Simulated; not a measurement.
# AlBSiH (doublet): PBE, r2SCAN, PBE0, B3LYP, r2SCANh over vertical spin and charge gaps and displaced geometries, cc-pVDZ, part 2 of 3

Gaussian basis; cc-pVDZ, all electrons in the functionals. Earlier steps stand in the parts before.

## (15) PBE0, charge 0, quartet

Input file in.yaml:

```yaml
crystal:
  periodic: [false, false, false]
  atoms:
    - {symbol: B, position_ang: [0.000000, 0.389670, 2.642240]}
    - {symbol: Al, position_ang: [0.000000, -0.298081, 0.649091]}
    - {symbol: Si, position_ang: [0.000000, 0.091685, -1.624044]}
    - {symbol: H, position_ang: [0.000000, 1.245050, -0.462962]}
basis:
  gaussian: {orbitals: cc-pVDZ}
magnetization: {spin_polarized: true, initial_magnetization: 3}
hamiltonian: {xc: {name: PBE0}}
output: {forces: true, orbitals: {seedname: orbitals}}
```

The run is started by

```console
$ dft run in.yaml --threads 1 --pin off --events-out ev --progress --plain --max-ram 2393MiB
```

Output:

```text
Functional definition: PBE0
  name "PBE0"
  cite "Adamo & Barone, J. Chem. Phys. 110, 6158 (1999) doi:10.1063/1.478522"
  cite "Perdew, Burke & Ernzerhof, Phys. Rev. Lett. 77, 3865 (1996) doi:10.1103/PhysRevLett.77.3865"
  parent pbe
  parameter a = 0.25
  parameter kappa = 0.804
  parameter beta = 0.06672455060314922
  exchange = (1 - a)*pbe_x(kappa = kappa, mu = beta*pi^2/3) + a*exact_x
  correlation = pbe_c(beta = beta)
544 factors; integrals over basis functions are off by at most 1.1e-3 eV
mean field evaluation 1: about -15152.2442 eV, gradient 7.4e0 eV
mean field evaluation 2: about -15152.5582 eV, gradient 5.8e0 eV
mean field evaluation 4: about -15152.9465 eV, gradient 1.3e0 eV
mean field evaluation 8: about -15153.0434 eV, gradient 8.2e-2 eV
mean field evaluation 16: about -15153.0437 eV, gradient 2.7e-3 eV
mean field evaluation 32: about -15153.0202 eV, gradient 1.1e-1 eV
mean field -15153.04370754 eV, -556.8640851501 hartree, gradient 4.8e-6 eV, S^2 3.763950; 5 other end points of the search recorded, 0 dependent functions left out
the calculation of the forces begins
reference -15153.04373403 eV, -556.8640861238 hartree; 18, 15 occupied and 37, 40 virtual orbitals, 544 factors
Total energy: -15153.04373403 eV, -556.8640861238 hartree
Atom 0 at     0.000000     0.389670     2.642240 Å, force    -0.000000    -0.115538     0.084529 eV/Å
Atom 1 at     0.000000    -0.298081     0.649091 Å, force     0.000000    -0.187243     0.592698 eV/Å
Atom 2 at     0.000000     0.091685    -1.624044 Å, force    -0.000000     0.117919    -0.245376 eV/Å
Atom 3 at     0.000000     1.245050    -0.462962 Å, force     0.000000     0.184863    -0.431852 eV/Å
Dipole moment:    -0.000000    -0.101340     0.052187 e Å
```

It took 4.6 s on 1 thread of Arm Neoverse V2, shared host.

From the report: ⟨S²⟩ of the determinant 3.764 (pure quartet: 3.75).

From charge 0, doublet: +11.3 kJ/mol.

## (16) PBE0, charge 1, singlet

in.yaml, as its differences from that of step 15:

```diff
@@ -9,3 +9,4 @@
   gaussian: {orbitals: cc-pVDZ}
-magnetization: {spin_polarized: true, initial_magnetization: 3}
+total_charge: 1
+magnetization: {spin_polarized: true, initial_magnetization: 0}
 hamiltonian: {xc: {name: PBE0}}
```

Same command.

Output:

```text
Functional definition: PBE0
  name "PBE0"
  cite "Adamo & Barone, J. Chem. Phys. 110, 6158 (1999) doi:10.1063/1.478522"
  cite "Perdew, Burke & Ernzerhof, Phys. Rev. Lett. 77, 3865 (1996) doi:10.1103/PhysRevLett.77.3865"
  parent pbe
  parameter a = 0.25
  parameter kappa = 0.804
  parameter beta = 0.06672455060314922
  exchange = (1 - a)*pbe_x(kappa = kappa, mu = beta*pi^2/3) + a*exact_x
  correlation = pbe_c(beta = beta)
544 factors; integrals over basis functions are off by at most 1.1e-3 eV
mean field evaluation 1: about -15137.3721 eV, gradient 2.3e1 eV
mean field evaluation 2: about -14999.5728 eV, gradient 1.0e2 eV
mean field evaluation 4: about -15133.8092 eV, gradient 3.2e1 eV
mean field evaluation 8: about -15144.2040 eV, gradient 3.3e-2 eV
mean field evaluation 16: about -15144.8052 eV, gradient 6.6e-2 eV
mean field evaluation 32: about -15145.5209 eV, gradient 1.6e-4 eV
mean field evaluation 64: about -15145.0417 eV, gradient 1.3e-3 eV
mean field evaluation 96: about -15145.0912 eV, gradient 1.8e-3 eV
mean field evaluation 128: about -15145.4678 eV, gradient 3.2e-1 eV
mean field evaluation 160: about -15144.8484 eV, gradient 4.3e-1 eV
mean field evaluation 192: about -15145.3857 eV, gradient 9.3e-1 eV
mean field -15145.52089111 eV, -556.5876267454 hartree, gradient 2.3e-8 eV, S^2 1.202461; 17 other end points of the search recorded, 0 dependent functions left out
the calculation of the forces begins
reference -15145.52091737 eV, -556.5876277104 hartree; 16, 16 occupied and 39, 39 virtual orbitals, 544 factors
Total energy: -15145.52091737 eV, -556.5876277104 hartree
Atom 0 at     0.000000     0.389670     2.642240 Å, force    -0.000000     0.378093     1.122859 eV/Å
Atom 1 at     0.000000    -0.298081     0.649091 Å, force     0.000000    -0.746464     0.033415 eV/Å
Atom 2 at     0.000000     0.091685    -1.624044 Å, force    -0.000000     0.087652    -1.087436 eV/Å
Atom 3 at     0.000000     1.245050    -0.462962 Å, force     0.000000     0.280720    -0.068838 eV/Å
Dipole moment:    -0.000000    -0.122476     0.313277 e Å
```

Wall time 25 s (1 thread of Arm Neoverse V2, shared host).

From the report: ⟨S²⟩ of the determinant 1.202 (pure singlet: 0.00). The determinant of PBE0 (⟨S²⟩ 1.20) is far from a pure spin state, so its energy mixes those of several spin states; that is harmless only where they are near-degenerate.

From charge 0, doublet: +737.2 kJ/mol.

Orbitals, density, ELF and potential are computed afterwards from the orbital file.

Frontier orbitals at PBE0/cc-pVDZ (alpha spin), with the share of their density that lies nearest to each atom:

```
orbital  energy (eV)                      lies on
   HOMO       -11.67  B1 47 %; Si3 24 %; Al2 23 %
   LUMO        -9.13  Si3 48 %; Al2 25 %; B1 15 %
```

ELF in a plane through or near 4 of the atoms.

Values, 10 rows by 14 columns:
```
0.00 0.00 0.00 0.00 0.00 0.00 0.01 0.01 0.00 0.00 0.00 0.00 0.00 0.00
0.00 0.00 0.00 0.03 0.09 0.17 0.37 0.36 0.14 0.01 0.00 0.00 0.00 0.00
0.00 0.01 0.20 0.56 0.65 0.72 0.88 0.81 0.54 0.22 0.01 0.00 0.00 0.00
0.00 0.13 0.87 0.95 0.67 0.87 0.86 0.11 0.10 0.75 0.23 0.14 0.12 0.00
0.00 0.39 0.98 0.78 0.76 0.17 0.49 0.79 0.42 0.95 0.33 0.77 0.79 0.10
0.00 0.32 0.96 0.91 0.15 0.49 0.85 0.16 0.42 0.87 0.70 0.93 0.95 0.32
0.00 0.08 0.64 0.81 0.66 0.98 1.00 0.68 0.15 0.35 0.74 0.97 0.91 0.18
0.00 0.00 0.07 0.18 0.23 0.91 0.99 0.54 0.01 0.06 0.51 0.76 0.39 0.01
0.00 0.00 0.00 0.00 0.02 0.20 0.35 0.06 0.00 0.00 0.02 0.03 0.00 0.00
0.00 0.00 0.00 0.00 0.00 0.00 0.00 0.00 0.00 0.00 0.00 0.00 0.00 0.00
```
The map spans 9.9 Å across and 6.9 Å up, centred on the molecule. Atoms in the plane (x, y in Å): B1 (2.3, -0.1), Al2 (0.4, 0.6), Si3 (-1.9, 0.3), H4 (-0.8, -0.9).

On the surface of density 0.002 e/bohr³ the electrostatic potential runs from 3.76 V near B1 to 7.21 V near Al2.

The spin density lies nearest to B1 43 % (both signs); Si3 29 % (both signs); Al2 23 % (both signs).

## (17) PBE0, charge 1, triplet

in.yaml, as its differences from that of step 16:

```diff
@@ -10,4 +10,4 @@
 total_charge: 1
-magnetization: {spin_polarized: true, initial_magnetization: 0}
+magnetization: {spin_polarized: true, initial_magnetization: 2}
 hamiltonian: {xc: {name: PBE0}}
-output: {forces: true, orbitals: {seedname: orbitals}}
+output: {orbitals: {seedname: orbitals}}
```

The command is unchanged.

Output, shortened:

```text
Functional definition: PBE0
  name "PBE0"
  cite "Adamo & Barone, J. Chem. Phys. 110, 6158 (1999) doi:10.1063/1.478522"
  cite "Perdew, Burke & Ernzerhof, Phys. Rev. Lett. 77, 3865 (1996) doi:10.1103/PhysRevLett.77.3865"
  parent pbe
[...]
544 factors; integrals over basis functions are off by at most 1.1e-3 eV
[...]
mean field -15145.60584450 eV, -556.5907487252 hartree, gradient 2.0e-5 eV, S^2 2.011364; 4 other end points of the search recorded, 0 dependent functions left out
reference -15145.60587226 eV, -556.5907497451 hartree; 17, 15 occupied and 38, 40 virtual orbitals, 544 factors
Total energy: -15145.60587226 eV, -556.5907497451 hartree
```

Wall time 4.7 s (1 thread of Arm Neoverse V2, shared host).

From the report: ⟨S²⟩ of the determinant 2.011 (pure triplet: 2.00).

From charge 0, doublet: +729.0 kJ/mol.

## (18) PBE0, displaced geometry v1

Input file in.yaml:

```yaml
crystal:
  periodic: [false, false, false]
  atoms:
    - {symbol: B, position_ang: [-0.018616, 0.378352, 2.669677]}
    - {symbol: Al, position_ang: [-0.019449, -0.325542, 0.665375]}
    - {symbol: Si, position_ang: [0.028515, 0.123534, -1.650374]}
    - {symbol: H, position_ang: [-0.074262, 1.214085, -0.459489]}
basis:
  gaussian: {orbitals: cc-pVDZ}
magnetization: {spin_polarized: true, initial_magnetization: 1}
hamiltonian: {xc: {name: PBE0}}
output: {orbitals: {seedname: orbitals}}
```

The command is unchanged.

Output, shortened:

```text
Functional definition: PBE0
  name "PBE0"
  cite "Adamo & Barone, J. Chem. Phys. 110, 6158 (1999) doi:10.1063/1.478522"
  cite "Perdew, Burke & Ernzerhof, Phys. Rev. Lett. 77, 3865 (1996) doi:10.1103/PhysRevLett.77.3865"
  parent pbe
[...]
544 factors; integrals over basis functions are off by at most 1.1e-3 eV
[...]
mean field -15153.15024495 eV, -556.8680003278 hartree, gradient 5.1e-6 eV, S^2 1.568183; 10 other end points of the search recorded, 0 dependent functions left out
reference -15153.15026994 eV, -556.8680012463 hartree; 17, 16 occupied and 38, 39 virtual orbitals, 544 factors
Total energy: -15153.15026994 eV, -556.8680012463 hartree
```

It took 18 s on 1 thread of Arm Neoverse V2, shared host.

From the report: ⟨S²⟩ of the determinant 1.568 (pure doublet: 0.75). The determinant of PBE0 (⟨S²⟩ 1.57) is far from a pure spin state, so its energy mixes those of several spin states; that is harmless only where they are near-degenerate.

From charge 0, doublet: +1.0 kJ/mol.

## (19) PBE0, displaced geometry v2

Input file in.yaml:

```yaml
crystal:
  periodic: [false, false, false]
  atoms:
    - {symbol: B, position_ang: [0.103645, 0.397586, 2.635804]}
    - {symbol: Al, position_ang: [-0.061229, -0.281791, 0.654249]}
    - {symbol: Si, position_ang: [0.015391, 0.075551, -1.627067]}
    - {symbol: H, position_ang: [0.098500, 1.173646, -0.447771]}
basis:
  gaussian: {orbitals: cc-pVDZ}
magnetization: {spin_polarized: true, initial_magnetization: 1}
hamiltonian: {xc: {name: PBE0}}
output: {orbitals: {seedname: orbitals}}
```

The command is unchanged.

Output, shortened:

```text
Functional definition: PBE0
  name "PBE0"
  cite "Adamo & Barone, J. Chem. Phys. 110, 6158 (1999) doi:10.1063/1.478522"
  cite "Perdew, Burke & Ernzerhof, Phys. Rev. Lett. 77, 3865 (1996) doi:10.1103/PhysRevLett.77.3865"
  parent pbe
[...]
544 factors; integrals over basis functions are off by at most 1.0e-3 eV
[...]
mean field -15153.13768245 eV, -556.8675386645 hartree, gradient 9.8e-6 eV, S^2 1.554733; 10 other end points of the search recorded, 0 dependent functions left out
reference -15153.13770723 eV, -556.8675395749 hartree; 17, 16 occupied and 38, 39 virtual orbitals, 544 factors
Total energy: -15153.13770723 eV, -556.8675395749 hartree
```

Run time: 18 s. Hardware: 1 thread of Arm Neoverse V2, shared host.

From the report: ⟨S²⟩ of the determinant 1.555 (pure doublet: 0.75). The determinant of PBE0 (⟨S²⟩ 1.55) is far from a pure spin state, so its energy mixes those of several spin states; that is harmless only where they are near-degenerate.

From charge 0, doublet: +2.3 kJ/mol.

## (20) B3LYP, charge 0, doublet

Input file in.yaml:

```yaml
crystal:
  periodic: [false, false, false]
  atoms:
    - {symbol: B, position_ang: [0.000000, 0.389670, 2.642240]}
    - {symbol: Al, position_ang: [0.000000, -0.298081, 0.649091]}
    - {symbol: Si, position_ang: [0.000000, 0.091685, -1.624044]}
    - {symbol: H, position_ang: [0.000000, 1.245050, -0.462962]}
basis:
  gaussian: {orbitals: cc-pVDZ}
magnetization: {spin_polarized: true, initial_magnetization: 1}
hamiltonian: {xc: {name: B3LYP}}
```

Same command.

Output, shortened:

```text
Functional definition: B3LYP
  name "B3LYP"
  cite "Stephens, Devlin, Chabalowski & Frisch, J. Phys. Chem. 98, 11623 (1994) doi:10.1021/j100096a001"
  cite "Becke, Phys. Rev. A 38, 3098 (1988) doi:10.1103/PhysRevA.38.3098"
  cite "Lee, Yang & Parr, Phys. Rev. B 37, 785 (1988) doi:10.1103/PhysRevB.37.785"
  cite "Vosko, Wilk & Nusair, Can. J. Phys. 58, 1200 (1980) doi:10.1139/p80-159"
[...]
544 factors; integrals over basis functions are off by at most 1.1e-3 eV
[...]
mean field -15161.63383734 eV, -557.1797665977 hartree, gradient 6.6e-6 eV, S^2 1.469531; 15 other end points of the search recorded, 0 dependent functions left out
reference -15161.63405193 eV, -557.1797744839 hartree; 17, 16 occupied and 38, 39 virtual orbitals, 544 factors
Total energy: -15161.63405193 eV, -557.1797744839 hartree
```

Run time: 21 s. Hardware: 1 thread of Arm Neoverse V2, shared host.

From the report: ⟨S²⟩ of the determinant 1.470 (pure doublet: 0.75). The determinant of B3LYP (⟨S²⟩ 1.47) is far from a pure spin state, so its energy mixes those of several spin states; that is harmless only where they are near-degenerate.

## (21) B3LYP, charge 0, quartet

in.yaml, as its differences from that of step 20:

```diff
@@ -9,3 +9,3 @@
   gaussian: {orbitals: cc-pVDZ}
-magnetization: {spin_polarized: true, initial_magnetization: 1}
+magnetization: {spin_polarized: true, initial_magnetization: 3}
 hamiltonian: {xc: {name: B3LYP}}
```

Launched as before.

Output, shortened:

```text
Functional definition: B3LYP
  name "B3LYP"
  cite "Stephens, Devlin, Chabalowski & Frisch, J. Phys. Chem. 98, 11623 (1994) doi:10.1021/j100096a001"
  cite "Becke, Phys. Rev. A 38, 3098 (1988) doi:10.1103/PhysRevA.38.3098"
  cite "Lee, Yang & Parr, Phys. Rev. B 37, 785 (1988) doi:10.1103/PhysRevB.37.785"
  cite "Vosko, Wilk & Nusair, Can. J. Phys. 58, 1200 (1980) doi:10.1139/p80-159"
[...]
544 factors; integrals over basis functions are off by at most 1.1e-3 eV
[...]
mean field -15161.47132683 eV, -557.1737944465 hartree, gradient 3.6e-6 eV, S^2 3.761317; 8 other end points of the search recorded, 0 dependent functions left out
reference -15161.47154390 eV, -557.1738024239 hartree; 18, 15 occupied and 37, 40 virtual orbitals, 544 factors
Total energy: -15161.47154390 eV, -557.1738024239 hartree
```

It took 7 s on 1 thread of Arm Neoverse V2, shared host.

From the report: ⟨S²⟩ of the determinant 3.761 (pure quartet: 3.75).

From charge 0, doublet: +15.7 kJ/mol.

## (22) B3LYP, charge 1, singlet

in.yaml, as its differences from that of step 21:

```diff
@@ -9,3 +9,4 @@
   gaussian: {orbitals: cc-pVDZ}
-magnetization: {spin_polarized: true, initial_magnetization: 3}
+total_charge: 1
+magnetization: {spin_polarized: true, initial_magnetization: 0}
 hamiltonian: {xc: {name: B3LYP}}
```

Launched as before.

Output, shortened:

```text
Functional definition: B3LYP
  name "B3LYP"
  cite "Stephens, Devlin, Chabalowski & Frisch, J. Phys. Chem. 98, 11623 (1994) doi:10.1021/j100096a001"
  cite "Becke, Phys. Rev. A 38, 3098 (1988) doi:10.1103/PhysRevA.38.3098"
  cite "Lee, Yang & Parr, Phys. Rev. B 37, 785 (1988) doi:10.1103/PhysRevB.37.785"
  cite "Vosko, Wilk & Nusair, Can. J. Phys. 58, 1200 (1980) doi:10.1139/p80-159"
[...]
544 factors; integrals over basis functions are off by at most 1.1e-3 eV
[...]
mean field -15154.10815056 eV, -556.9032027096 hartree, gradient 7.1e-6 eV, S^2 1.117284; 19 other end points of the search recorded, 0 dependent functions left out
reference -15154.10837153 eV, -556.9032108300 hartree; 16, 16 occupied and 39, 39 virtual orbitals, 544 factors
Total energy: -15154.10837153 eV, -556.9032108300 hartree
```

Run time: 24 s. Hardware: 1 thread of Arm Neoverse V2, shared host.

From the report: ⟨S²⟩ of the determinant 1.117 (pure singlet: 0.00). The determinant of B3LYP (⟨S²⟩ 1.12) is far from a pure spin state, so its energy mixes those of several spin states; that is harmless only where they are near-degenerate.

From charge 0, doublet: +726.1 kJ/mol.

## (23) B3LYP, charge 1, triplet

in.yaml, as its differences from that of step 22:

```diff
@@ -10,3 +10,3 @@
 total_charge: 1
-magnetization: {spin_polarized: true, initial_magnetization: 0}
+magnetization: {spin_polarized: true, initial_magnetization: 2}
 hamiltonian: {xc: {name: B3LYP}}
```

Same command.

Output, shortened:

```text
Functional definition: B3LYP
  name "B3LYP"
  cite "Stephens, Devlin, Chabalowski & Frisch, J. Phys. Chem. 98, 11623 (1994) doi:10.1021/j100096a001"
  cite "Becke, Phys. Rev. A 38, 3098 (1988) doi:10.1103/PhysRevA.38.3098"
  cite "Lee, Yang & Parr, Phys. Rev. B 37, 785 (1988) doi:10.1103/PhysRevB.37.785"
  cite "Vosko, Wilk & Nusair, Can. J. Phys. 58, 1200 (1980) doi:10.1139/p80-159"
[...]
544 factors; integrals over basis functions are off by at most 1.1e-3 eV
[...]
mean field -15154.19723072 eV, -556.9064763451 hartree, gradient 2.2e-5 eV, S^2 2.010909; 5 other end points of the search recorded, 0 dependent functions left out
reference -15154.19745167 eV, -556.9064844649 hartree; 17, 15 occupied and 38, 40 virtual orbitals, 544 factors
Total energy: -15154.19745167 eV, -556.9064844649 hartree
```

Wall time 3.7 s (1 thread of Arm Neoverse V2, shared host).

From the report: ⟨S²⟩ of the determinant 2.011 (pure triplet: 2.00).

From charge 0, doublet: +717.5 kJ/mol.

## (24) B3LYP, displaced geometry v1

Input file in.yaml:

```yaml
crystal:
  periodic: [false, false, false]
  atoms:
    - {symbol: B, position_ang: [-0.018616, 0.378352, 2.669677]}
    - {symbol: Al, position_ang: [-0.019449, -0.325542, 0.665375]}
    - {symbol: Si, position_ang: [0.028515, 0.123534, -1.650374]}
    - {symbol: H, position_ang: [-0.074262, 1.214085, -0.459489]}
basis:
  gaussian: {orbitals: cc-pVDZ}
magnetization: {spin_polarized: true, initial_magnetization: 1}
hamiltonian: {xc: {name: B3LYP}}
```

Launched as before.

Output, shortened:

```text
Functional definition: B3LYP
  name "B3LYP"
  cite "Stephens, Devlin, Chabalowski & Frisch, J. Phys. Chem. 98, 11623 (1994) doi:10.1021/j100096a001"
  cite "Becke, Phys. Rev. A 38, 3098 (1988) doi:10.1103/PhysRevA.38.3098"
  cite "Lee, Yang & Parr, Phys. Rev. B 37, 785 (1988) doi:10.1103/PhysRevB.37.785"
  cite "Vosko, Wilk & Nusair, Can. J. Phys. 58, 1200 (1980) doi:10.1139/p80-159"
[...]
544 factors; integrals over basis functions are off by at most 1.1e-3 eV
[...]
mean field -15161.63358509 eV, -557.1797573277 hartree, gradient 7.4e-6 eV, S^2 1.488548; 11 other end points of the search recorded, 0 dependent functions left out
reference -15161.63380090 eV, -557.1797652584 hartree; 17, 16 occupied and 38, 39 virtual orbitals, 544 factors
Total energy: -15161.63380090 eV, -557.1797652584 hartree
```

Run time: 17 s. Hardware: 1 thread of Arm Neoverse V2, shared host.

From the report: ⟨S²⟩ of the determinant 1.489 (pure doublet: 0.75). The determinant of B3LYP (⟨S²⟩ 1.49) is far from a pure spin state, so its energy mixes those of several spin states; that is harmless only where they are near-degenerate.

From charge 0, doublet: 0.0 kJ/mol.

## (25) B3LYP, displaced geometry v2

Input file in.yaml:

```yaml
crystal:
  periodic: [false, false, false]
  atoms:
    - {symbol: B, position_ang: [0.103645, 0.397586, 2.635804]}
    - {symbol: Al, position_ang: [-0.061229, -0.281791, 0.654249]}
    - {symbol: Si, position_ang: [0.015391, 0.075551, -1.627067]}
    - {symbol: H, position_ang: [0.098500, 1.173646, -0.447771]}
basis:
  gaussian: {orbitals: cc-pVDZ}
magnetization: {spin_polarized: true, initial_magnetization: 1}
hamiltonian: {xc: {name: B3LYP}}
```

Launched as before.

Output, shortened:

```text
Functional definition: B3LYP
  name "B3LYP"
  cite "Stephens, Devlin, Chabalowski & Frisch, J. Phys. Chem. 98, 11623 (1994) doi:10.1021/j100096a001"
  cite "Becke, Phys. Rev. A 38, 3098 (1988) doi:10.1103/PhysRevA.38.3098"
  cite "Lee, Yang & Parr, Phys. Rev. B 37, 785 (1988) doi:10.1103/PhysRevB.37.785"
  cite "Vosko, Wilk & Nusair, Can. J. Phys. 58, 1200 (1980) doi:10.1139/p80-159"
[...]
544 factors; integrals over basis functions are off by at most 1.0e-3 eV
[...]
mean field -15161.61261793 eV, -557.1789867988 hartree, gradient 5.9e-6 eV, S^2 1.471159; 10 other end points of the search recorded, 0 dependent functions left out
reference -15161.61283177 eV, -557.1789946573 hartree; 17, 16 occupied and 38, 39 virtual orbitals, 544 factors
Total energy: -15161.61283177 eV, -557.1789946573 hartree
```

It took 15 s on 1 thread of Arm Neoverse V2, shared host.

From the report: ⟨S²⟩ of the determinant 1.471 (pure doublet: 0.75). The determinant of B3LYP (⟨S²⟩ 1.47) is far from a pure spin state, so its energy mixes those of several spin states; that is harmless only where they are near-degenerate.

From charge 0, doublet: +2.0 kJ/mol.

## (26) r2SCANh, charge 0, doublet

Input file in.yaml:

```yaml
crystal:
  periodic: [false, false, false]
  atoms:
    - {symbol: B, position_ang: [0.000000, 0.389670, 2.642240]}
    - {symbol: Al, position_ang: [0.000000, -0.298081, 0.649091]}
    - {symbol: Si, position_ang: [0.000000, 0.091685, -1.624044]}
    - {symbol: H, position_ang: [0.000000, 1.245050, -0.462962]}
basis:
  gaussian: {orbitals: cc-pVDZ}
magnetization: {spin_polarized: true, initial_magnetization: 1}
hamiltonian: {xc: {name: r2SCANh}}
```

Same command.

Output, shortened:

```text
Functional definition: r2SCANh
  name "r2SCANh"
  cite "Bursch, Neugebauer, Ehlert & Grimme, J. Chem. Phys. 156, 134105 (2022) doi:10.1063/5.0086040"
  cite "Furness, Kaplan, Ning, Perdew & Sun, J. Phys. Chem. Lett. 11, 8208 (2020) doi:10.1021/acs.jpclett.0c02405"
  cite "Furness, Kaplan, Ning, Perdew & Sun, J. Phys. Chem. Lett. 11, 9248 (2020) doi:10.1021/acs.jpclett.0c03077"
  parent r2scan
[...]
544 factors; integrals over basis functions are off by at most 1.1e-3 eV
[...]
mean field -15158.57664696 eV, -557.0674169233 hartree, gradient 7.6e-6 eV, S^2 1.568673; 17 other end points of the search recorded, 0 dependent functions left out
reference -15158.57665824 eV, -557.0674173378 hartree; 17, 16 occupied and 38, 39 virtual orbitals, 544 factors
Total energy: -15158.57665824 eV, -557.0674173378 hartree
```

It took 54 s on 1 thread of Arm Neoverse V2, shared host.

From the report: ⟨S²⟩ of the determinant 1.569 (pure doublet: 0.75). The determinant of r2SCANh (⟨S²⟩ 1.57) is far from a pure spin state, so its energy mixes those of several spin states; that is harmless only where they are near-degenerate.

[end of part 2 of 3]
